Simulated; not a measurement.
# C₄H₈S: single points with varied inputs

Aim: run C₄H₈S under a spread of inputs, and see what each costs and gives.

Program: an electronic-structure code, Gaussian basis. Level of theory: the settings change from run to run. These are calculated values, not measurements.

## 1. The molecule

The structure was relaxed beforehand with PBE0-D4 in a triple-zeta def2 set.

SMILES `C1CCSC1`, 13 atoms, charge 0, spin multiplicity 1.

Atoms are counted from 1 here; the program's logs count them from 0.

Bond lengths: C1–C2 1.520 Å, C1–C5 1.520 Å, C1–H6 1.093 Å, C1–H7 1.094 Å, C2–C3 1.520 Å, C2–H8 1.094 Å, C2–H9 1.093 Å, C3–S4 1.822 Å, C3–H10 1.092 Å, C3–H11 1.090 Å, S4–C5 1.822 Å, C5–H12 1.090 Å, C5–H13 1.092 Å. Angles: C2–C1–C5 106.3°, C2–C1–H6 112.3°, C2–C1–H7 109.6°, C5–C1–H6 111.2°, C5–C1–H7 109.7°, H6–C1–H7 107.7°, C1–C2–C3 106.3°, C1–C2–H8 109.6°, C1–C2–H9 112.3°, C3–C2–H8 109.7°, C3–C2–H9 111.2°, H8–C2–H9 107.7°, C2–C3–S4 106.1°, C2–C3–H10 111.2°, C2–C3–H11 112.6°, S4–C3–H10 109.3°, S4–C3–H11 109.1°, H10–C3–H11 108.5° and more.

## 2. wB97X/def2-TZVP

Options: charge +1, multiplicity 2, a grid of angular degree 11.

in.yaml

```yaml
crystal:
  periodic: [false, false, false]
  atoms:
    - {symbol: C, position_ang: [-0.382764, 0.819193, 0.512448]}
    - {symbol: C, position_ang: [0.118222, -0.573967, 0.858324]}
    - {symbol: C, position_ang: [1.070278, -0.975042, -0.256962]}
    - {symbol: S, position_ang: [0.346881, -0.321178, -1.796635]}
    - {symbol: C, position_ang: [-0.840010, 0.761596, -0.936243]}
    - {symbol: H, position_ang: [-1.193087, 1.143706, 1.170816]}
    - {symbol: H, position_ang: [0.435491, 1.539165, 0.611939]}
    - {symbol: H, position_ang: [-0.725438, -1.270387, 0.890477]}
    - {symbol: H, position_ang: [0.613498, -0.606467, 1.832504]}
    - {symbol: H, position_ang: [2.059822, -0.537120, -0.108671]}
    - {symbol: H, position_ang: [1.181049, -2.056169, -0.345314]}
    - {symbol: H, position_ang: [-0.841633, 1.741318, -1.414840]}
    - {symbol: H, position_ang: [-1.842310, 0.335329, -1.017842]}
basis:
  gaussian: {orbitals: def2-TZVP, final_grid: {core_spheres: 5, valence_spheres: 4, degree: 11}}
total_charge: 1
magnetization: {spin_polarized: true, initial_magnetization: 1}
hamiltonian: {xc: {name: wB97X}}
```

Run with:

```bash
$ dft run in.yaml --threads 4 --pin off --events-out ev --progress --plain --max-ram 10444MiB
```

The log of the run:

```text
Functional definition: wB97X
  name "wB97X"
  cite "Chai & Head-Gordon, J. Chem. Phys. 128, 084106 (2008) doi:10.1063/1.2834918"
  cite "Becke, J. Chem. Phys. 107, 8554 (1997) doi:10.1063/1.475007"
  parameter omega = 0.3/bohr
  parameter cx = 0.157706
  parameter cx1 = 0.726479
  parameter cx2 = 1.04760
  parameter cx3 = -5.70635
  parameter cx4 = 13.2794
  parameter css1 = -4.33879
  parameter css2 = 18.2308
  parameter css3 = -31.7430
  parameter css4 = 17.2901
  parameter cos1 = 2.37031
  parameter cos2 = -11.3995
  parameter cos3 = 6.58405
  parameter cos4 = -3.78132
  # The coefficients of nought are those of the uniform gas.
  exchange = spin_sum(e_x_unif_sr(omega)*poly(b97_u_x, 1 - cx, cx1, cx2, cx3, cx4)) + cx*exact_x_sr(omega)
      + exact_x_lr(omega)
  correlation = spin_sum(e_c_pw_same_spin*poly(b97_u_same, 1, css1, css2, css3, css4))
      + integral(e_c_pw_opposite_spin*poly(b97_u_opposite, 1, cos1, cos2, cos3, cos4))
1343 factors; their error is unknown
369 factors; integrals over basis functions are off by at most 6.3e-6 eV
mean field evaluation 1: about -15096.7420 eV, gradient 4.6e1 eV
mean field evaluation 2: about -15098.6177 eV, gradient 4.1e1 eV
mean field evaluation 4: about -15106.5373 eV, gradient 1.1e0 eV
mean field evaluation 8: about -15106.6783 eV, gradient 1.1e-1 eV
mean field evaluation 16: about -15106.6551 eV, gradient 6.4e-4 eV
mean field -15106.65509729 eV, -555.1593351670 hartree, gradient 5.0e-5 eV, S^2 0.755474; 0 other end points of the search recorded, 0 dependent functions left out
reference -15106.65508770 eV, -555.1593348145 hartree; 24, 23 occupied and 185, 186 virtual orbitals, 1343 factors
Total energy: -15106.65508770 eV, -555.1593348145 hartree
```

Run time: 5.5 s. Hardware: 4 threads of Arm Neoverse V2, shared host; peak memory 0.81 GiB.

⟨S²⟩ 0.755.

## 3. wB97X/cc-pVTZ-DK

Set apart from the defaults: density fitting with cc-pVTZ-jkfit.

Changes to in.yaml since step 2:

```diff
@@ -17,5 +17,4 @@
 basis:
-  gaussian: {orbitals: def2-TZVP, final_grid: {core_spheres: 5, valence_spheres: 4, degree: 11}}
-total_charge: 1
-magnetization: {spin_polarized: true, initial_magnetization: 1}
+  gaussian: {orbitals: cc-pVTZ-DK, fitting: {mean_field: cc-pVTZ-jkfit}}
 hamiltonian: {xc: {name: wB97X}}
+output: {forces: true}
```

Same command.

The log of the run, shortened:

```text
Functional definition: wB97X
  name "wB97X"
  cite "Chai & Head-Gordon, J. Chem. Phys. 128, 084106 (2008) doi:10.1063/1.2834918"
  cite "Becke, J. Chem. Phys. 107, 8554 (1997) doi:10.1063/1.475007"
[...]
  # The coefficients of nought are those of the uniform gas.
[...]
      + exact_x_lr(omega)
[...]
      + integral(e_c_pw_opposite_spin*poly(b97_u_opposite, 1, cos1, cos2, cos3, cos4))
677 factors; integrals over basis functions are off by at most 7.0e-1 eV
677 factors; integrals over basis functions are off by at most 3.6e-7 eV
[...]
mean field -15146.29883731 eV, -556.6162157409 hartree, gradient 3.9e-5 eV, S^2 0.000000; 0 other end points of the search recorded, 0 dependent functions left out
[...]
reference -15146.29880478 eV, -556.6162145456 hartree; 24, 24 occupied and 242, 242 virtual orbitals, 677 factors
Total energy: -15146.29880478 eV, -556.6162145456 hartree
[...]
Atom 3 at     0.346881    -0.321178    -1.796635 Å, force     0.013356    -0.012489    -0.069321 eV/Å
Atom 4 at    -0.840010     0.761596    -0.936243 Å, force    -0.114886     0.069542    -0.119685 eV/Å
Atom 5 at    -1.193087     1.143706     1.170816 Å, force     0.059366    -0.023728    -0.045794 eV/Å
Atom 6 at     0.435491     1.539165     0.611939 Å, force    -0.044536    -0.042425    -0.004341 eV/Å
Atom 7 at    -0.725438    -1.270387     0.890477 Å, force     0.045680     0.041320    -0.001954 eV/Å
Atom 8 at     0.613498    -0.606467     1.832504 Å, force    -0.037186     0.003155    -0.069259 eV/Å
Atom 9 at     2.059822    -0.537120    -0.108671 Å, force    -0.079431    -0.030492    -0.008219 eV/Å
Atom 10 at     1.181049    -2.056169    -0.345314 Å, force    -0.005714     0.082709     0.010705 eV/Å
Atom 11 at    -0.841633     1.741318    -1.414840 Å, force    -0.003835    -0.073795     0.039092 eV/Å
Atom 12 at    -1.842310     0.335329    -1.017842 Å, force     0.078820     0.031104     0.011318 eV/Å
Dipole moment:    -0.081960     0.075869     0.424449 e Å
```

It took 8.5 s on 4 threads of Arm Neoverse V2, shared host; peak memory 0.85 GiB.

Largest force 0.195 eV/Å, dipole 2.11 D.

## 4. wB97M-V/ANO-RCC-VTZP

Set apart from the defaults: atoms shaken by 0.08 Å, high accuracy.

in.yaml

```yaml
crystal:
  periodic: [false, false, false]
  atoms:
    - {symbol: C, position_ang: [-0.471130, 0.816865, 0.485388]}
    - {symbol: C, position_ang: [0.090950, -0.580825, 0.922229]}
    - {symbol: C, position_ang: [1.090772, -1.011309, -0.207283]}
    - {symbol: S, position_ang: [0.267347, -0.392300, -1.849644]}
    - {symbol: C, position_ang: [-0.880246, 0.703643, -0.849694]}
    - {symbol: H, position_ang: [-1.163290, 1.126314, 1.184464]}
    - {symbol: H, position_ang: [0.379279, 1.658240, 0.581175]}
    - {symbol: H, position_ang: [-0.771139, -1.242936, 0.870523]}
    - {symbol: H, position_ang: [0.511767, -0.389008, 1.852956]}
    - {symbol: H, position_ang: [2.003347, -0.483015, -0.122993]}
    - {symbol: H, position_ang: [1.280078, -2.012865, -0.263224]}
    - {symbol: H, position_ang: [-0.803569, 1.709689, -1.556028]}
    - {symbol: H, position_ang: [-2.039575, 0.425060, -0.995824]}
basis:
  gaussian: {orbitals: ANO-RCC-VTZP}
hamiltonian: {xc: {name: wB97M-V}}
accuracy: high
output: {forces: true}
```

The command is unchanged.

The log of the run, shortened:

```text
Functional definition: wB97M-V
  name "wB97M-V"
  cite "Mardirossian & Head-Gordon, J. Chem. Phys. 144, 214110 (2016) doi:10.1063/1.4952647"
  cite "Becke, J. Chem. Phys. 107, 8554 (1997) doi:10.1063/1.475007"
  cite "Vydrov & Van Voorhis, J. Chem. Phys. 133, 244103 (2010) doi:10.1063/1.3521275"
  # Of w^i u^j: cxij and so on, Table III.
[...]
  gx(w, u) = 1 - cx + cx01*u + cx10*w
  gss(w, u) = css00 + css04*u^4 + css10*w + css20*w^2 + css43*w^4*u^3
  gos(w, u) = cos00 + cos10*w + (cos20 + cos21*u)*w^2 + (cos60 + cos61*u)*w^6
[...]
      + integral(e_c_pw_mod_opposite_spin*gos(b97_w_opposite, b97_u_opposite)) + vv10(b, c)
5127 factors; integrals over basis functions are off by at most 3.4e-9 eV
714 factors; integrals over basis functions are off by at most 1.5e-9 eV
[...]
Atom 3 at     0.267347    -0.392300    -1.849644 Å, force     0.007371    -0.395074     2.366533 eV/Å
Atom 4 at    -0.880246     0.703643    -0.849694 Å, force    -3.502170     2.034257    -7.062798 eV/Å
Atom 5 at    -1.163290     1.126314     1.184464 Å, force    -1.917919     0.607421     1.174154 eV/Å
Atom 6 at     0.379279     1.658240     0.581175 Å, force    -1.425749    -1.971218    -0.193938 eV/Å
Atom 7 at    -0.771139    -1.242936     0.870523 Å, force     0.150266    -0.285387     0.625532 eV/Å
Atom 8 at     0.511767    -0.389008     1.852956 Å, force     0.828515    -0.619938     1.770540 eV/Å
Atom 9 at     2.003347    -0.483015    -0.122993 Å, force     0.909530     0.537674     0.118579 eV/Å
Atom 10 at     1.280078    -2.012865    -0.263224 Å, force     0.229941    -2.615561    -0.172697 eV/Å
Atom 11 at    -0.803569     1.709689    -1.556028 Å, force    -0.340950    -2.152118     2.217539 eV/Å
Atom 12 at    -2.039575     0.425060    -0.995824 Å, force     2.648838     0.078381     0.388992 eV/Å
Dipole moment:    -0.039031     0.076979     0.446436 e Å
```

Wall time 5.4 min (4 threads of Arm Neoverse V2, shared host); peak memory 3.5 GiB.

Largest force 8.142 eV/Å, dipole 2.18 D.

## 5. r2SCANh/cc-pVTZ

Set apart from the defaults: multiplicity 3, finite nuclei, D3(BJ) with three-body dispersion, relativity set to none, the search for lower states set to off.

in.yaml

```yaml
crystal:
  periodic: [false, false, false]
  atoms:
    - {symbol: C, position_ang: [-0.382764, 0.819193, 0.512448]}
    - {symbol: C, position_ang: [0.118222, -0.573967, 0.858324]}
    - {symbol: C, position_ang: [1.070278, -0.975042, -0.256962]}
    - {symbol: S, position_ang: [0.346881, -0.321178, -1.796635]}
    - {symbol: C, position_ang: [-0.840010, 0.761596, -0.936243]}
    - {symbol: H, position_ang: [-1.193087, 1.143706, 1.170816]}
    - {symbol: H, position_ang: [0.435491, 1.539165, 0.611939]}
    - {symbol: H, position_ang: [-0.725438, -1.270387, 0.890477]}
    - {symbol: H, position_ang: [0.613498, -0.606467, 1.832504]}
    - {symbol: H, position_ang: [2.059822, -0.537120, -0.108671]}
    - {symbol: H, position_ang: [1.181049, -2.056169, -0.345314]}
    - {symbol: H, position_ang: [-0.841633, 1.741318, -1.414840]}
    - {symbol: H, position_ang: [-1.842310, 0.335329, -1.017842]}
basis:
  gaussian: {orbitals: cc-pVTZ, nuclear_model: gaussian}
magnetization: {spin_polarized: true, initial_magnetization: 2}
hamiltonian: {xc: {name: r2SCANh}, dispersion: d3bjatm, pseudopotentials: {relativity: none}}
scf: {lower_state_search: off}
```

The command is unchanged.

The log of the run, shortened:

```text
Functional definition: r2SCANh
  name "r2SCANh"
  cite "Bursch, Neugebauer, Ehlert & Grimme, J. Chem. Phys. 156, 134105 (2022) doi:10.1063/5.0086040"
  cite "Furness, Kaplan, Ning, Perdew & Sun, J. Phys. Chem. Lett. 11, 8208 (2020) doi:10.1021/acs.jpclett.0c02405"
  cite "Furness, Kaplan, Ning, Perdew & Sun, J. Phys. Chem. Lett. 11, 9248 (2020) doi:10.1021/acs.jpclett.0c03077"
  parent r2scan
[...]
1404 factors; their error is unknown
[...]
mean field -15107.69354450 eV, -555.1974973978 hartree, gradient 3.8e-6 eV, S^2 2.007649; 0 other end points of the search recorded, 0 dependent functions left out
reference -15107.69355705 eV, -555.1974978592 hartree; 25, 23 occupied and 241, 243 virtual orbitals, 1404 factors
Total energy: -15107.78319146 eV, -555.2007918630 hartree
Checks for a lower state left out: stability, starts, cluster_reference, orbital_swaps, neighbouring_geometries, increment
```

It took 8.5 s on 4 threads of Arm Neoverse V2, shared host; peak memory 0.9 GiB.

⟨S²⟩ 2.008.

(Part 1 of 2 ends here.)
